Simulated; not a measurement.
# CH₆N₂S: a spread of methods and bases

Aim: run CH₆N₂S under a spread of inputs, and see what each costs and gives.

Computed with an electronic-structure code, Gaussian basis. Level: the settings change from run to run.

## (1) The geometry

An earlier PBE0-D4 in a triple-zeta def2 set relaxation fixed the geometry.

SMILES `NC(N)S`, 10 atoms, charge 0, spin multiplicity 1.

Atoms are counted from 1 here; the program's logs count them from 0.

Bond lengths: N1–C2 1.436 Å, N1–H5 1.012 Å, N1–H6 1.014 Å, C2–N3 1.435 Å, C2–S4 1.852 Å, C2–H7 1.092 Å, N3–H8 1.014 Å, N3–H9 1.013 Å, S4–H10 1.342 Å. Angles: C2–N1–H5 111.9°, C2–N1–H6 111.1°, H5–N1–H6 108.2°, N1–C2–N3 114.2°, N1–C2–S4 115.7°, N1–C2–H7 107.5°, N3–C2–S4 103.4°, N3–C2–H7 108.5°, S4–C2–H7 107.2°, C2–N3–H8 110.5°, C2–N3–H9 109.4°, H8–N3–H9 108.2°, C2–S4–H10 96.0°.

## (2) wB97X-V/def2-SVPD

Contents of in.yaml:

```yaml
crystal:
  periodic: [false, false, false]
  atoms:
    - {symbol: N, position_ang: [-1.057722, 0.515834, -0.146792]}
    - {symbol: C, position_ang: [0.078276, -0.360579, -0.202631]}
    - {symbol: N, position_ang: [0.346094, -1.054453, 1.024602]}
    - {symbol: S, position_ang: [1.696908, 0.445843, -0.603014]}
    - {symbol: H, position_ang: [-1.322564, 0.850698, -1.064793]}
    - {symbol: H, position_ang: [-0.868926, 1.319800, 0.441452]}
    - {symbol: H, position_ang: [-0.115147, -1.099568, -0.982701]}
    - {symbol: H, position_ang: [0.603840, -0.399115, 1.753588]}
    - {symbol: H, position_ang: [-0.488883, -1.545302, 1.322214]}
    - {symbol: H, position_ang: [1.211125, 1.275741, -1.539027]}
basis:
  gaussian: {orbitals: def2-SVPD}
hamiltonian: {xc: {name: wB97X-V}}
output: {forces: true}
```

Run with:

```console
$ dft run in.yaml --threads 2 --pin off --events-out ev --progress --plain --max-ram 4352MiB
```

The program printed, shortened:

```text
Functional definition: wB97X-V
  name "wB97X-V"
  cite "Mardirossian & Head-Gordon, Phys. Chem. Chem. Phys. 16, 9904 (2014) doi:10.1039/C3CP54374A"
  cite "Becke, J. Chem. Phys. 107, 8554 (1997) doi:10.1063/1.475007"
  cite "Vydrov & Van Voorhis, J. Chem. Phys. 133, 244103 (2010) doi:10.1063/1.3521275"
[...]
      + integral(e_c_pw_opposite_spin*poly(b97_u_opposite, cos0, cos1)) + vv10(b, c)
1178 factors; their error is unknown
468 factors; integrals over basis functions are off by at most 1.1e-5 eV
[...]
mean field -14941.33191665 eV, -549.0838203383 hartree, gradient 1.1e-5 eV, S^2 0.000000; 0 other end points of the search recorded, 0 dependent functions left out
[...]
reference -14941.33191410 eV, -549.0838202446 hartree; 21, 21 occupied and 114, 114 virtual orbitals, 1178 factors
Total energy: -14941.33191410 eV, -549.0838202446 hartree
Atom 0 at    -1.057722     0.515834    -0.146792 Å, force    -0.046659     0.023181     0.027056 eV/Å
Atom 1 at     0.078276    -0.360579    -0.202631 Å, force     0.227925    -0.020509    -0.067300 eV/Å
Atom 2 at     0.346094    -1.054453     1.024602 Å, force     0.012852    -0.148690     0.062324 eV/Å
Atom 3 at     1.696908     0.445843    -0.603014 Å, force     0.066194     0.015526     0.030917 eV/Å
Atom 4 at    -1.322564     0.850698    -1.064793 Å, force    -0.115390     0.060437    -0.172770 eV/Å
Atom 5 at    -0.868926     1.319800     0.441452 Å, force    -0.017126     0.180399     0.149124 eV/Å
Atom 6 at    -0.115147    -1.099568    -0.982701 Å, force    -0.059198    -0.194138    -0.201599 eV/Å
Atom 7 at     0.603840    -0.399115     1.753588 Å, force     0.068193     0.100989     0.200271 eV/Å
Atom 8 at    -0.488883    -1.545302     1.322214 Å, force    -0.123395    -0.132837     0.096962 eV/Å
Atom 9 at     1.211125     1.275741    -1.539027 Å, force    -0.013395     0.115642    -0.124984 eV/Å
Dipole moment:    -0.407244     0.256391    -0.062534 e Å
```

Run time: 10 s. Hardware: 2 threads of Arm Neoverse V1, shared host.

Largest force 0.286 eV/Å, dipole 2.33 D.

## (3) rPW86-PBE/cc-pVDZ

Options: density fitting with def2-universal-jkfit.

Changes to in.yaml since step 2:

```diff
@@ -14,4 +14,4 @@
 basis:
-  gaussian: {orbitals: def2-SVPD}
-hamiltonian: {xc: {name: wB97X-V}}
+  gaussian: {orbitals: cc-pVDZ, fitting: {mean_field: def2-universal-jkfit}}
+hamiltonian: {xc: {name: rPW86-PBE}}
 output: {forces: true}
```

Launched as before.

The program printed, shortened:

```text
Functional definition: rPW86-PBE
  name "rPW86-PBE"
  cite "Murray, Lee & Langreth, J. Chem. Theory Comput. 5, 2754 (2009) doi:10.1021/ct900365q"
  cite "Perdew, Burke & Ernzerhof, Phys. Rev. Lett. 77, 3865 (1996) doi:10.1103/PhysRevLett.77.3865"
  parent pbe
[...]
465 factors; integrals over basis functions are off by at most 3.1e-1 eV
[...]
mean field -14968.34537068 eV, -550.0765464634 hartree, gradient 2.3e-5 eV, S^2 0.000000; 0 other end points of the search recorded, 0 dependent functions left out
[...]
reference -14968.34545910 eV, -550.0765497130 hartree; 21, 21 occupied and 69, 69 virtual orbitals, 465 factors
Total energy: -14968.34545910 eV, -550.0765497130 hartree
Atom 0 at    -1.057722     0.515834    -0.146792 Å, force    -0.615051    -0.495881     0.243263 eV/Å
Atom 1 at     0.078276    -0.360579    -0.202631 Å, force    -0.306535     0.026775     0.061648 eV/Å
Atom 2 at     0.346094    -1.054453     1.024602 Å, force     0.621714    -0.571587    -0.127631 eV/Å
Atom 3 at     1.696908     0.445843    -0.603014 Å, force     1.131445    -0.030149     0.230172 eV/Å
Atom 4 at    -1.322564     0.850698    -1.064793 Å, force    -0.157601     0.289402    -0.573599 eV/Å
Atom 5 at    -0.868926     1.319800     0.441452 Å, force     0.152835     0.541431     0.310230 eV/Å
Atom 6 at    -0.115147    -1.099568    -0.982701 Å, force    -0.123902    -0.347391    -0.383551 eV/Å
Atom 7 at     0.603840    -0.399115     1.753588 Å, force     0.066326     0.424869     0.466080 eV/Å
Atom 8 at    -0.488883    -1.545302     1.322214 Å, force    -0.523300    -0.233332     0.215924 eV/Å
Atom 9 at     1.211125     1.275741    -1.539027 Å, force    -0.245931     0.395863    -0.442536 eV/Å
Dipole moment:    -0.425455     0.232135    -0.022115 e Å
```

It took 3.1 s on 2 threads of Arm Neoverse V1, shared host.

Largest force 1.155 eV/Å, dipole 2.33 D.

## (4) B3LYP5/STO-3G

Set apart from the defaults: coordinates scaled by 1.05, relativity set to scalar.

Contents of in.yaml:

```yaml
crystal:
  periodic: [false, false, false]
  atoms:
    - {symbol: N, position_ang: [-1.110609, 0.541626, -0.154132]}
    - {symbol: C, position_ang: [0.082189, -0.378608, -0.212763]}
    - {symbol: N, position_ang: [0.363398, -1.107176, 1.075832]}
    - {symbol: S, position_ang: [1.781753, 0.468135, -0.633164]}
    - {symbol: H, position_ang: [-1.388692, 0.893233, -1.118033]}
    - {symbol: H, position_ang: [-0.912372, 1.385790, 0.463525]}
    - {symbol: H, position_ang: [-0.120905, -1.154547, -1.031836]}
    - {symbol: H, position_ang: [0.634032, -0.419071, 1.841268]}
    - {symbol: H, position_ang: [-0.513327, -1.622567, 1.388325]}
    - {symbol: H, position_ang: [1.271681, 1.339528, -1.615978]}
basis:
  gaussian: {orbitals: STO-3G}
hamiltonian: {xc: {name: B3LYP5}, pseudopotentials: {relativity: scalar}}
output: {forces: true}
```

Same command.

The program printed, shortened:

```text
Functional definition: B3LYP5
  name "B3LYP5"
  cite "Stephens, Devlin, Chabalowski & Frisch, J. Phys. Chem. 98, 11623 (1994) doi:10.1021/j100096a001"
  cite "Becke, Phys. Rev. A 38, 3098 (1988) doi:10.1103/PhysRevA.38.3098"
  cite "Lee, Yang & Parr, Phys. Rev. B 37, 785 (1988) doi:10.1103/PhysRevB.37.785"
  cite "Vosko, Wilk & Nusair, Can. J. Phys. 58, 1200 (1980) doi:10.1139/p80-159"
[...]
393 factors; integrals over basis functions are off by at most 3.2e-5 eV
[...]
mean field -14796.11497536 eV, -543.7471961775 hartree, gradient 1.8e-5 eV, S^2 0.000000; 0 other end points of the search recorded, 0 dependent functions left out
[...]
reference -14796.11515421 eV, -543.7472027501 hartree; 21, 21 occupied and 9, 9 virtual orbitals, 393 factors
Total energy: -14796.11515421 eV, -543.7472027501 hartree
Relativity: scalar
Atom 0 at    -1.110609     0.541626    -0.154132 Å, force    -0.456904    -0.255300     0.315698 eV/Å
Atom 1 at     0.082189    -0.378608    -0.212763 Å, force     1.100128     0.388583    -0.914287 eV/Å
Atom 2 at     0.363398    -1.107176     1.075832 Å, force     0.237739    -0.380820    -0.208537 eV/Å
Atom 3 at     1.781753     0.468135    -0.633164 Å, force    -1.346435     0.211140    -0.421975 eV/Å
Atom 4 at    -1.388692     0.893233    -1.118033 Å, force     0.469530    -0.015054     0.391845 eV/Å
Atom 5 at    -0.912372     1.385790     0.463525 Å, force     0.132238    -0.296859    -0.526363 eV/Å
Atom 6 at    -0.120905    -1.154547    -1.031836 Å, force    -0.041160     0.758552     0.955447 eV/Å
Atom 7 at     0.634032    -0.419071     1.841268 Å, force    -0.532593    -0.104615    -0.398493 eV/Å
Atom 8 at    -0.513327    -1.622567     1.388325 Å, force     0.204800     0.561977    -0.062091 eV/Å
Atom 9 at     1.271681     1.339528    -1.615978 Å, force     0.232658    -0.867605     0.868756 eV/Å
Dipole moment:    -0.264320     0.347640    -0.057910 e Å
```

Wall time 0.85 s (2 threads of Arm Neoverse V1, shared host).

Largest force 1.482 eV/Å, dipole 2.12 D.

## (5) wPBEh/def2-TZVPD

Set apart from the defaults: charge +1, multiplicity 2, atoms shaken by 0.08 Å, relativity set to scalar, the search for lower states set to light.

Contents of in.yaml:

```yaml
crystal:
  periodic: [false, false, false]
  atoms:
    - {symbol: N, position_ang: [-1.059513, 0.545301, -0.167184]}
    - {symbol: C, position_ang: [0.122376, -0.476014, -0.157731]}
    - {symbol: N, position_ang: [0.287040, -1.268184, 0.928454]}
    - {symbol: S, position_ang: [1.761679, 0.364840, -0.719160]}
    - {symbol: H, position_ang: [-1.246906, 0.951383, -1.051637]}
    - {symbol: H, position_ang: [-0.762440, 1.333216, 0.277765]}
    - {symbol: H, position_ang: [-0.130807, -1.006294, -0.867622]}
    - {symbol: H, position_ang: [0.659957, -0.427969, 1.777423]}
    - {symbol: H, position_ang: [-0.494712, -1.640507, 1.317986]}
    - {symbol: H, position_ang: [1.117758, 1.412030, -1.516875]}
basis:
  gaussian: {orbitals: def2-TZVPD}
total_charge: 1
magnetization: {spin_polarized: true, initial_magnetization: 1}
hamiltonian: {xc: {name: wPBEh}, pseudopotentials: {relativity: scalar}}
scf: {lower_state_search: light}
output: {forces: true}
```

Same command.

The program printed, shortened:

```text
Functional definition: wPBEh
  name "wPBEh"
  cite "Heyd, Scuseria & Ernzerhof, J. Chem. Phys. 118, 8207 (2003) doi:10.1063/1.1564060"
  cite "Krukau, Vydrov, Izmaylov & Scuseria, J. Chem. Phys. 125, 224106 (2006) doi:10.1063/1.2404663"
  cite "Heyd & Scuseria, J. Chem. Phys. 120, 7274 (2004) doi:10.1063/1.1668634"
  cite "Ernzerhof & Perdew, J. Chem. Phys. 109, 3313 (1998) doi:10.1063/1.476928"
  cite "Perdew, Burke & Ernzerhof, Phys. Rev. Lett. 77, 3865 (1996) doi:10.1103/PhysRevLett.77.3865"
  parent pbe
[...]
1153 factors; their error is unknown
161 factors; integrals over basis functions are off by at most 1.4e-6 eV
[...]
mean field -14961.00768536 eV, -549.8068915018 hartree, gradient 1.1e-5 eV, S^2 0.761298; 5 other end points of the search recorded, 0 dependent functions left out
[...]
Relativity: scalar
Atom 0 at    -1.059513     0.545301    -0.167184 Å, force     1.889291    -2.406274    -0.192322 eV/Å
Atom 1 at     0.122376    -0.476014    -0.157731 Å, force     0.127625     5.242961     3.897494 eV/Å
Atom 2 at     0.287040    -1.268184     0.928454 Å, force     5.775450     5.888276     3.889989 eV/Å
Atom 3 at     1.761679     0.364840    -0.719160 Å, force    -2.188494     1.322548    -0.223289 eV/Å
Atom 4 at    -1.246906     0.951383    -1.051637 Å, force    -0.629533    -0.369171    -1.798519 eV/Å
Atom 5 at    -0.762440     1.333216     0.277765 Å, force     0.627662     2.893178     2.816411 eV/Å
Atom 6 at    -0.130807    -1.006294    -0.867622 Å, force    -2.249445    -5.338079    -7.705521 eV/Å
Atom 7 at     0.659957    -0.427969     1.777423 Å, force    -1.345316    -3.843972    -2.589134 eV/Å
Atom 8 at    -0.494712    -1.640507     1.317986 Å, force    -3.066257    -1.619320     0.978816 eV/Å
Atom 9 at     1.117758     1.412030    -1.516875 Å, force     1.059018    -1.770146     0.926075 eV/Å
Dipole moment:    -0.194403     0.505005    -0.199684 e Å
```

Run time: 19 s. Hardware: 2 threads of Arm Neoverse V1, shared host; peak memory 0.67 GiB.

Largest force 9.640 eV/Å, ⟨S²⟩ 0.761.

(Continued in part 2 of 2.)
